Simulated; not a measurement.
**AlNH₂ (triplet): PBE, BLYP, r2SCAN, B97M-V, PBE0, B3LYP over vertical spin and charge gaps, def2-QZVPP**

How well do these functionals follow the top wave-function level for AlNH₂ (triplet) over vertical spin and charge gaps?

Computed with an electronic-structure code, Gaussian basis. Level: def2-QZVPP, all electrons in the functionals.

To be run: PBE, BLYP, r2SCAN, B97M-V, PBE0, B3LYP, at charge 0, triplet; charge 0, singlet; charge 0, quintet; charge 1, doublet; charge 1, quartet.

2 further runs of the same task are left out: 2 set aside as unsound or not needed. Runs told in other sessions of the task aren't counted.

## (1) What is computed

The geometry is a PBE0/def2-TZVP stationary point (not a proven minimum).

4 atoms, charge 0, spin multiplicity 3.

Atoms are counted from 1 here; the program's logs count them from 0.

Bond lengths: Al1–N2 1.771 Å, N2–H3 1.007 Å, N2–H4 1.007 Å. Angles: Al1–N2–H3 124.1°, Al1–N2–H4 124.1°, H3–N2–H4 111.7°.

No dispersion term is added; B97M-V holds VV10 nonlocal correlation. B3LYP takes the VWN-RPA correlation.

The geometry shown and the zero of energy belong to the point charge 0, triplet. The yardstick, UCCSD(T), and other wave-function levels (R restricted, U unrestricted, valence and pair active spaces) come from earlier runs.

## (2) PBE, charge 0, triplet

Contents of in.yaml:

```yaml
crystal:
  periodic: [false, false, false]
  atoms:
    - {symbol: Al, position_ang: [0.000000, 0.000000, 0.686473]}
    - {symbol: N, position_ang: [0.000000, 0.000000, -1.084932]}
    - {symbol: H, position_ang: [0.000000, 0.833405, -1.649784]}
    - {symbol: H, position_ang: [0.000000, -0.833405, -1.649784]}
basis:
  gaussian: {orbitals: "def2-QZVPP.json"}
magnetization: {spin_polarized: true, initial_magnetization: 2}
hamiltonian: {xc: {name: PBE}}
output: {orbitals: {seedname: orbitals}}
```

On the command line:

```
$ dft run in.yaml --threads 1 --pin off --events-out ev --progress --plain --max-ram 2393MiB
```

What it wrote, shortened:

```text
Functional definition: PBE
  name "PBE"
  cite "Perdew, Burke & Ernzerhof, Phys. Rev. Lett. 77, 3865 (1996) doi:10.1103/PhysRevLett.77.3865"
  parent pbe
[...]
649 factors; their error is unknown
[...]
mean field -8112.93136160 eV, -298.1447283964 hartree, gradient 3.2e-5 eV, S^2 2.004038; 10 other end points of the search recorded, 0 dependent functions left out
reference -8112.93140763 eV, -298.1447300881 hartree; 12, 10 occupied and 175, 177 virtual orbitals, 649 factors
Total energy: -8112.93140763 eV, -298.1447300881 hartree
```

Run time: 18 s. Hardware: 1 thread of Arm Neoverse V2, shared host; peak memory 0.34 GiB.

From the report: ⟨S²⟩ of the determinant 2.004 (pure triplet: 2.00).

## (3) PBE, charge 0, singlet

Changes to in.yaml since step 2:

```diff
@@ -9,3 +9,3 @@
   gaussian: {orbitals: "def2-QZVPP.json"}
-magnetization: {spin_polarized: true, initial_magnetization: 2}
+magnetization: {spin_polarized: true, initial_magnetization: 0}
 hamiltonian: {xc: {name: PBE}}
```

Same command.

What it wrote, shortened:

```text
Functional definition: PBE
  name "PBE"
  cite "Perdew, Burke & Ernzerhof, Phys. Rev. Lett. 77, 3865 (1996) doi:10.1103/PhysRevLett.77.3865"
  parent pbe
[...]
649 factors; their error is unknown
[...]
mean field -8115.33068369 eV, -298.2329018569 hartree, gradient 2.1e-5 eV, S^2 0.000000; 1 other end points of the search recorded, 0 dependent functions left out
reference -8115.33071930 eV, -298.2329031656 hartree; 11, 11 occupied and 176, 176 virtual orbitals, 649 factors
Total energy: -8115.33071930 eV, -298.2329031656 hartree
```

It took 3.9 s on 1 thread of Arm Neoverse V2, shared host.

From the report: ⟨S²⟩ of the determinant 0.000 (pure singlet: 0.00).

From charge 0, triplet: -55.3 kcal/mol.

## (4) PBE, charge 0, quintet

Changes to in.yaml since step 3:

```diff
@@ -9,3 +9,3 @@
   gaussian: {orbitals: "def2-QZVPP.json"}
-magnetization: {spin_polarized: true, initial_magnetization: 0}
+magnetization: {spin_polarized: true, initial_magnetization: 4}
 hamiltonian: {xc: {name: PBE}}
```

Launched as before.

What it wrote, shortened:

```text
Functional definition: PBE
  name "PBE"
  cite "Perdew, Burke & Ernzerhof, Phys. Rev. Lett. 77, 3865 (1996) doi:10.1103/PhysRevLett.77.3865"
  parent pbe
[...]
649 factors; their error is unknown
[...]
mean field -8108.15524194 eV, -297.9692092361 hartree, gradient 2.7e-5 eV, S^2 6.002605; 7 other end points of the search recorded, 0 dependent functions left out
reference -8108.15528803 eV, -297.9692109301 hartree; 13, 9 occupied and 174, 178 virtual orbitals, 649 factors
Total energy: -8108.15528803 eV, -297.9692109301 hartree
```

It took 14 s on 1 thread of Arm Neoverse V2, shared host; peak memory 0.31 GiB.

From the report: ⟨S²⟩ of the determinant 6.003 (pure quintet: 6.00).

From charge 0, triplet: +110.1 kcal/mol.

## (5) PBE, charge 1, doublet

Changes to in.yaml since step 4:

```diff
@@ -9,3 +9,4 @@
   gaussian: {orbitals: "def2-QZVPP.json"}
-magnetization: {spin_polarized: true, initial_magnetization: 4}
+total_charge: 1
+magnetization: {spin_polarized: true, initial_magnetization: 1}
 hamiltonian: {xc: {name: PBE}}
```

Launched as before.

What it wrote, shortened:

```text
Functional definition: PBE
  name "PBE"
  cite "Perdew, Burke & Ernzerhof, Phys. Rev. Lett. 77, 3865 (1996) doi:10.1103/PhysRevLett.77.3865"
  parent pbe
[...]
649 factors; their error is unknown
[...]
mean field -8107.00143209 eV, -297.9268075065 hartree, gradient 3.9e-5 eV, S^2 0.753039; 4 other end points of the search recorded, 0 dependent functions left out
reference -8107.00147144 eV, -297.9268089525 hartree; 11, 10 occupied and 176, 177 virtual orbitals, 649 factors
Total energy: -8107.00147144 eV, -297.9268089525 hartree
```

Wall time 8.5 s (1 thread of Arm Neoverse V2, shared host); peak memory 0.3 GiB.

From the report: ⟨S²⟩ of the determinant 0.753 (pure doublet: 0.75).

From charge 0, triplet: +136.7 kcal/mol.

## (6) PBE, charge 1, quartet

Changes to in.yaml since step 5:

```diff
@@ -10,3 +10,3 @@
 total_charge: 1
-magnetization: {spin_polarized: true, initial_magnetization: 1}
+magnetization: {spin_polarized: true, initial_magnetization: 3}
 hamiltonian: {xc: {name: PBE}}
```

Launched as before.

What it wrote, shortened:

```text
Functional definition: PBE
  name "PBE"
  cite "Perdew, Burke & Ernzerhof, Phys. Rev. Lett. 77, 3865 (1996) doi:10.1103/PhysRevLett.77.3865"
  parent pbe
[...]
649 factors; their error is unknown
[...]
mean field -8102.78987149 eV, -297.7720355090 hartree, gradient 6.6e-6 eV, S^2 3.752394; 4 other end points of the search recorded, 0 dependent functions left out
reference -8102.78992214 eV, -297.7720373705 hartree; 12, 9 occupied and 175, 178 virtual orbitals, 649 factors
Total energy: -8102.78992214 eV, -297.7720373705 hartree
```

Wall time 9 s (1 thread of Arm Neoverse V2, shared host); peak memory 0.3 GiB.

From the report: ⟨S²⟩ of the determinant 3.752 (pure quartet: 3.75).

From charge 0, triplet: +233.9 kcal/mol.

## (7) BLYP, charge 0, triplet

Changes to in.yaml since step 6:

```diff
@@ -9,5 +9,3 @@
   gaussian: {orbitals: "def2-QZVPP.json"}
-total_charge: 1
-magnetization: {spin_polarized: true, initial_magnetization: 3}
-hamiltonian: {xc: {name: PBE}}
-output: {orbitals: {seedname: orbitals}}
+magnetization: {spin_polarized: true, initial_magnetization: 2}
+hamiltonian: {xc: {name: BLYP}}
```

Same command.

What it wrote, shortened:

```text
Functional definition: BLYP
  name "BLYP"
  cite "Becke, Phys. Rev. A 38, 3098 (1988) doi:10.1103/PhysRevA.38.3098"
  cite "Lee, Yang & Parr, Phys. Rev. B 37, 785 (1988) doi:10.1103/PhysRevB.37.785"
[...]
649 factors; their error is unknown
[...]
mean field -8118.08038090 eV, -298.3339513656 hartree, gradient 3.8e-5 eV, S^2 2.002034; 10 other end points of the search recorded, 0 dependent functions left out
reference -8118.08065348 eV, -298.3339613828 hartree; 12, 10 occupied and 175, 177 virtual orbitals, 649 factors
Total energy: -8118.08065348 eV, -298.3339613828 hartree
```

Run time: 18 s. Hardware: 1 thread of Arm Neoverse V2, shared host; peak memory 0.34 GiB.

From the report: ⟨S²⟩ of the determinant 2.002 (pure triplet: 2.00).

## (8) BLYP, charge 0, singlet

Changes to in.yaml since step 7:

```diff
@@ -9,3 +9,3 @@
   gaussian: {orbitals: "def2-QZVPP.json"}
-magnetization: {spin_polarized: true, initial_magnetization: 2}
+magnetization: {spin_polarized: true, initial_magnetization: 0}
 hamiltonian: {xc: {name: BLYP}}
```

Launched as before.

What it wrote, shortened:

```text
Functional definition: BLYP
  name "BLYP"
  cite "Becke, Phys. Rev. A 38, 3098 (1988) doi:10.1103/PhysRevA.38.3098"
  cite "Lee, Yang & Parr, Phys. Rev. B 37, 785 (1988) doi:10.1103/PhysRevB.37.785"
[...]
649 factors; their error is unknown
[...]
mean field -8120.70160364 eV, -298.4302795246 hartree, gradient 3.5e-6 eV, S^2 0.000000; 0 other end points of the search recorded, 0 dependent functions left out
reference -8120.70187178 eV, -298.4302893783 hartree; 11, 11 occupied and 176, 176 virtual orbitals, 649 factors
Total energy: -8120.70187178 eV, -298.4302893783 hartree
```

Wall time 4.7 s (1 thread of Arm Neoverse V2, shared host).

From the report: ⟨S²⟩ of the determinant 0.000 (pure singlet: 0.00).

From charge 0, triplet: -60.4 kcal/mol.

## (9) BLYP, charge 0, quintet

Changes to in.yaml since step 8:

```diff
@@ -9,3 +9,3 @@
   gaussian: {orbitals: "def2-QZVPP.json"}
-magnetization: {spin_polarized: true, initial_magnetization: 0}
+magnetization: {spin_polarized: true, initial_magnetization: 4}
 hamiltonian: {xc: {name: BLYP}}
```

Same command.

What it wrote, shortened:

```text
Functional definition: BLYP
  name "BLYP"
  cite "Becke, Phys. Rev. A 38, 3098 (1988) doi:10.1103/PhysRevA.38.3098"
  cite "Lee, Yang & Parr, Phys. Rev. B 37, 785 (1988) doi:10.1103/PhysRevB.37.785"
[...]
649 factors; their error is unknown
[...]
mean field -8113.11081941 eV, -298.1513233492 hartree, gradient 3.2e-5 eV, S^2 6.002406; 7 other end points of the search recorded, 0 dependent functions left out
reference -8113.11109862 eV, -298.1513336101 hartree; 13, 9 occupied and 174, 178 virtual orbitals, 649 factors
Total energy: -8113.11109862 eV, -298.1513336101 hartree
```

Wall time 15 s (1 thread of Arm Neoverse V2, shared host); peak memory 0.31 GiB.

From the report: ⟨S²⟩ of the determinant 6.002 (pure quintet: 6.00).

From charge 0, triplet: +114.6 kcal/mol.

## (10) BLYP, charge 1, doublet

Changes to in.yaml since step 9:

```diff
@@ -9,3 +9,4 @@
   gaussian: {orbitals: "def2-QZVPP.json"}
-magnetization: {spin_polarized: true, initial_magnetization: 4}
+total_charge: 1
+magnetization: {spin_polarized: true, initial_magnetization: 1}
 hamiltonian: {xc: {name: BLYP}}
```

The command is unchanged.

What it wrote, shortened:

```text
Functional definition: BLYP
  name "BLYP"
  cite "Becke, Phys. Rev. A 38, 3098 (1988) doi:10.1103/PhysRevA.38.3098"
  cite "Lee, Yang & Parr, Phys. Rev. B 37, 785 (1988) doi:10.1103/PhysRevB.37.785"
[...]
649 factors; their error is unknown
[...]
mean field -8112.39630791 eV, -298.1250655358 hartree, gradient 8.7e-6 eV, S^2 0.751939; 4 other end points of the search recorded, 0 dependent functions left out
reference -8112.39657737 eV, -298.1250754386 hartree; 11, 10 occupied and 176, 177 virtual orbitals, 649 factors
Total energy: -8112.39657737 eV, -298.1250754386 hartree
```

Wall time 9.5 s (1 thread of Arm Neoverse V2, shared host); peak memory 0.3 GiB.

From the report: ⟨S²⟩ of the determinant 0.752 (pure doublet: 0.75).

From charge 0, triplet: +131.1 kcal/mol.

## (11) BLYP, charge 1, quartet

Changes to in.yaml since step 10:

```diff
@@ -10,3 +10,3 @@
 total_charge: 1
-magnetization: {spin_polarized: true, initial_magnetization: 1}
+magnetization: {spin_polarized: true, initial_magnetization: 3}
 hamiltonian: {xc: {name: BLYP}}
```

Launched as before.

What it wrote, shortened:

```text
Functional definition: BLYP
  name "BLYP"
  cite "Becke, Phys. Rev. A 38, 3098 (1988) doi:10.1103/PhysRevA.38.3098"
  cite "Lee, Yang & Parr, Phys. Rev. B 37, 785 (1988) doi:10.1103/PhysRevB.37.785"
[...]
649 factors; their error is unknown
[...]
mean field -8108.04504690 eV, -297.9651596431 hartree, gradient 8.2e-6 eV, S^2 3.752266; 4 other end points of the search recorded, 0 dependent functions left out
reference -8108.04533173 eV, -297.9651701105 hartree; 12, 9 occupied and 175, 178 virtual orbitals, 649 factors
Total energy: -8108.04533173 eV, -297.9651701105 hartree
```

It took 10 s on 1 thread of Arm Neoverse V2, shared host; peak memory 0.3 GiB.

From the report: ⟨S²⟩ of the determinant 3.752 (pure quartet: 3.75).

From charge 0, triplet: +231.4 kcal/mol.

## (12) r2SCAN, charge 0, triplet

Changes to in.yaml since step 11:

```diff
@@ -9,4 +9,3 @@
   gaussian: {orbitals: "def2-QZVPP.json"}
-total_charge: 1
-magnetization: {spin_polarized: true, initial_magnetization: 3}
-hamiltonian: {xc: {name: BLYP}}
+magnetization: {spin_polarized: true, initial_magnetization: 2}
+hamiltonian: {xc: {name: r2SCAN}}
```

Launched as before.

What it wrote, shortened:

```text
Functional definition: r2SCAN
  name "r2SCAN"
  cite "Furness, Kaplan, Ning, Perdew & Sun, J. Phys. Chem. Lett. 11, 8208 (2020) doi:10.1021/acs.jpclett.0c02405"
  cite "Furness, Kaplan, Ning, Perdew & Sun, J. Phys. Chem. Lett. 11, 9248 (2020) doi:10.1021/acs.jpclett.0c03077"
  parent r2scan
[...]
649 factors; their error is unknown
[...]
mean field -8116.94664086 eV, -298.2922871875 hartree, gradient 2.0e-5 eV, S^2 2.004809; 4 other end points of the search recorded, 0 dependent functions left out
reference -8116.94666404 eV, -298.2922880395 hartree; 12, 10 occupied and 175, 177 virtual orbitals, 649 factors
Total energy: -8116.94666404 eV, -298.2922880395 hartree
```

Run time: 20 s. Hardware: 1 thread of Arm Neoverse V2, shared host; peak memory 0.35 GiB.

From the report: ⟨S²⟩ of the determinant 2.005 (pure triplet: 2.00).

## (13) r2SCAN, charge 0, singlet

Changes to in.yaml since step 12:

```diff
@@ -9,3 +9,3 @@
   gaussian: {orbitals: "def2-QZVPP.json"}
-magnetization: {spin_polarized: true, initial_magnetization: 2}
+magnetization: {spin_polarized: true, initial_magnetization: 0}
 hamiltonian: {xc: {name: r2SCAN}}
```

Launched as before.

What it wrote, shortened:

```text
Functional definition: r2SCAN
  name "r2SCAN"
  cite "Furness, Kaplan, Ning, Perdew & Sun, J. Phys. Chem. Lett. 11, 8208 (2020) doi:10.1021/acs.jpclett.0c02405"
  cite "Furness, Kaplan, Ning, Perdew & Sun, J. Phys. Chem. Lett. 11, 9248 (2020) doi:10.1021/acs.jpclett.0c03077"
  parent r2scan
[...]
649 factors; their error is unknown
[...]
mean field -8119.12427168 eV, -298.3723136441 hartree, gradient 1.8e-5 eV, S^2 0.000000; 2 other end points of the search recorded, 0 dependent functions left out
reference -8119.12428756 eV, -298.3723142278 hartree; 11, 11 occupied and 176, 176 virtual orbitals, 649 factors
Total energy: -8119.12428756 eV, -298.3723142278 hartree
```

It took 10 s on 1 thread of Arm Neoverse V2, shared host.

From the report: ⟨S²⟩ of the determinant 0.000 (pure singlet: 0.00).

From charge 0, triplet: -50.2 kcal/mol.

## (14) r2SCAN, charge 0, quintet

Changes to in.yaml since step 13:

```diff
@@ -9,3 +9,3 @@
   gaussian: {orbitals: "def2-QZVPP.json"}
-magnetization: {spin_polarized: true, initial_magnetization: 0}
+magnetization: {spin_polarized: true, initial_magnetization: 4}
 hamiltonian: {xc: {name: r2SCAN}}
```

Same command.

What it wrote, shortened:

```text
Functional definition: r2SCAN
  name "r2SCAN"
  cite "Furness, Kaplan, Ning, Perdew & Sun, J. Phys. Chem. Lett. 11, 8208 (2020) doi:10.1021/acs.jpclett.0c02405"
  cite "Furness, Kaplan, Ning, Perdew & Sun, J. Phys. Chem. Lett. 11, 9248 (2020) doi:10.1021/acs.jpclett.0c03077"
  parent r2scan
[...]
649 factors; their error is unknown
[...]
mean field -8112.48817971 eV, -298.1284417624 hartree, gradient 4.3e-5 eV, S^2 6.005003; 3 other end points of the search recorded, 0 dependent functions left out
reference -8112.48820260 eV, -298.1284426036 hartree; 13, 9 occupied and 174, 178 virtual orbitals, 649 factors
Total energy: -8112.48820260 eV, -298.1284426036 hartree
```

It took 17 s on 1 thread of Arm Neoverse V2, shared host; peak memory 0.35 GiB.

From the report: ⟨S²⟩ of the determinant 6.005 (pure quintet: 6.00).

From charge 0, triplet: +102.8 kcal/mol.

## (15) r2SCAN, charge 1, doublet

Changes to in.yaml since step 14:

```diff
@@ -9,3 +9,4 @@
   gaussian: {orbitals: "def2-QZVPP.json"}
-magnetization: {spin_polarized: true, initial_magnetization: 4}
+total_charge: 1
+magnetization: {spin_polarized: true, initial_magnetization: 1}
 hamiltonian: {xc: {name: r2SCAN}}
```

The command is unchanged.

What it wrote, shortened:

```text
Functional definition: r2SCAN
  name "r2SCAN"
  cite "Furness, Kaplan, Ning, Perdew & Sun, J. Phys. Chem. Lett. 11, 8208 (2020) doi:10.1021/acs.jpclett.0c02405"
  cite "Furness, Kaplan, Ning, Perdew & Sun, J. Phys. Chem. Lett. 11, 9248 (2020) doi:10.1021/acs.jpclett.0c03077"
  parent r2scan
[...]
649 factors; their error is unknown
[...]
mean field -8110.93660095 eV, -298.0714222945 hartree, gradient 1.4e-5 eV, S^2 0.755091; 3 other end points of the search recorded, 0 dependent functions left out
reference -8110.93661426 eV, -298.0714227836 hartree; 11, 10 occupied and 176, 177 virtual orbitals, 649 factors
Total energy: -8110.93661426 eV, -298.0714227836 hartree
```

Wall time 18 s (1 thread of Arm Neoverse V2, shared host); peak memory 0.34 GiB.

From the report: ⟨S²⟩ of the determinant 0.755 (pure doublet: 0.75).

From charge 0, triplet: +138.6 kcal/mol.

## (16) r2SCAN, charge 1, quartet

Changes to in.yaml since step 15:

```diff
@@ -10,3 +10,3 @@
 total_charge: 1
-magnetization: {spin_polarized: true, initial_magnetization: 1}
+magnetization: {spin_polarized: true, initial_magnetization: 3}
 hamiltonian: {xc: {name: r2SCAN}}
```

Launched as before.

What it wrote, shortened:

```text
Functional definition: r2SCAN
  name "r2SCAN"
  cite "Furness, Kaplan, Ning, Perdew & Sun, J. Phys. Chem. Lett. 11, 8208 (2020) doi:10.1021/acs.jpclett.0c02405"
  cite "Furness, Kaplan, Ning, Perdew & Sun, J. Phys. Chem. Lett. 11, 9248 (2020) doi:10.1021/acs.jpclett.0c03077"
  parent r2scan
[...]
649 factors; their error is unknown
[...]
mean field -8107.05053066 eV, -297.9286118456 hartree, gradient 1.6e-5 eV, S^2 3.754610; 4 other end points of the search recorded, 0 dependent functions left out
reference -8107.05055057 eV, -297.9286125773 hartree; 12, 9 occupied and 175, 178 virtual orbitals, 649 factors
Total energy: -8107.05055057 eV, -297.9286125773 hartree
```

Wall time 25 s (1 thread of Arm Neoverse V2, shared host); peak memory 0.4 GiB.

From the report: ⟨S²⟩ of the determinant 3.755 (pure quartet: 3.75).

From charge 0, triplet: +228.2 kcal/mol.

## (17) B97M-V, charge 0, triplet

Changes to in.yaml since step 16:

```diff
@@ -9,4 +9,3 @@
   gaussian: {orbitals: "def2-QZVPP.json"}
-total_charge: 1
-magnetization: {spin_polarized: true, initial_magnetization: 3}
-hamiltonian: {xc: {name: r2SCAN}}
+magnetization: {spin_polarized: true, initial_magnetization: 2}
+hamiltonian: {xc: {name: B97M-V}}
```

Same command.

What it wrote, shortened:

```text
Functional definition: B97M-V
  name "B97M-V"
  cite "Mardirossian & Head-Gordon, J. Chem. Phys. 142, 074111 (2015) doi:10.1063/1.4907719"
  cite "Becke, J. Chem. Phys. 107, 8554 (1997) doi:10.1063/1.475007"
  cite "Vydrov & Van Voorhis, J. Chem. Phys. 133, 244103 (2010) doi:10.1063/1.3521275"
  # Of w^i u^j: cxij and so on, Table III.
[...]
  gx(w, u) = cx00 + cx01*u + cx02*u^2 + (cx10 + cx11*u)*w
[...]
  gos(w, u) = cos00 + cos01*u + cos03*u^3 + cos10*w + cos32*w^3*u^2
[...]
      + integral(e_c_pw_mod_opposite_spin*gos(b97_w_opposite, b97_u_opposite)) + vv10(b, c)
649 factors; their error is unknown
[...]
mean field -8116.27000763 eV, -298.2674213750 hartree, gradient 3.7e-5 eV, S^2 2.003397; 10 other end points of the search recorded, 0 dependent functions left out
reference -8116.27007460 eV, -298.2674238360 hartree; 12, 10 occupied and 175, 177 virtual orbitals, 649 factors
Total energy: -8116.27007460 eV, -298.2674238360 hartree
```

Wall time 66 s (1 thread of Arm Neoverse V2, shared host); peak memory 0.48 GiB.

From the report: ⟨S²⟩ of the determinant 2.003 (pure triplet: 2.00).

## (18) B97M-V, charge 0, singlet

Changes to in.yaml since step 17:

```diff
@@ -9,3 +9,3 @@
   gaussian: {orbitals: "def2-QZVPP.json"}
-magnetization: {spin_polarized: true, initial_magnetization: 2}
+magnetization: {spin_polarized: true, initial_magnetization: 0}
 hamiltonian: {xc: {name: B97M-V}}
```

Same command.

What it wrote, shortened:

```text
Functional definition: B97M-V
  name "B97M-V"
  cite "Mardirossian & Head-Gordon, J. Chem. Phys. 142, 074111 (2015) doi:10.1063/1.4907719"
  cite "Becke, J. Chem. Phys. 107, 8554 (1997) doi:10.1063/1.475007"
  cite "Vydrov & Van Voorhis, J. Chem. Phys. 133, 244103 (2010) doi:10.1063/1.3521275"
  # Of w^i u^j: cxij and so on, Table III.
[...]
  gx(w, u) = cx00 + cx01*u + cx02*u^2 + (cx10 + cx11*u)*w
[...]
  gos(w, u) = cos00 + cos01*u + cos03*u^3 + cos10*w + cos32*w^3*u^2
[...]
      + integral(e_c_pw_mod_opposite_spin*gos(b97_w_opposite, b97_u_opposite)) + vv10(b, c)
649 factors; their error is unknown
[...]
mean field -8118.98386043 eV, -298.3671536259 hartree, gradient 9.2e-6 eV, S^2 0.000000; 0 other end points of the search recorded, 0 dependent functions left out
reference -8118.98391300 eV, -298.3671555577 hartree; 11, 11 occupied and 176, 176 virtual orbitals, 649 factors
Total energy: -8118.98391300 eV, -298.3671555577 hartree
```

Wall time 15 s (1 thread of Arm Neoverse V2, shared host); peak memory 0.29 GiB.

From the report: ⟨S²⟩ of the determinant 0.000 (pure singlet: 0.00).

From charge 0, triplet: -62.6 kcal/mol.

(Part 1 of 2 ends here.)
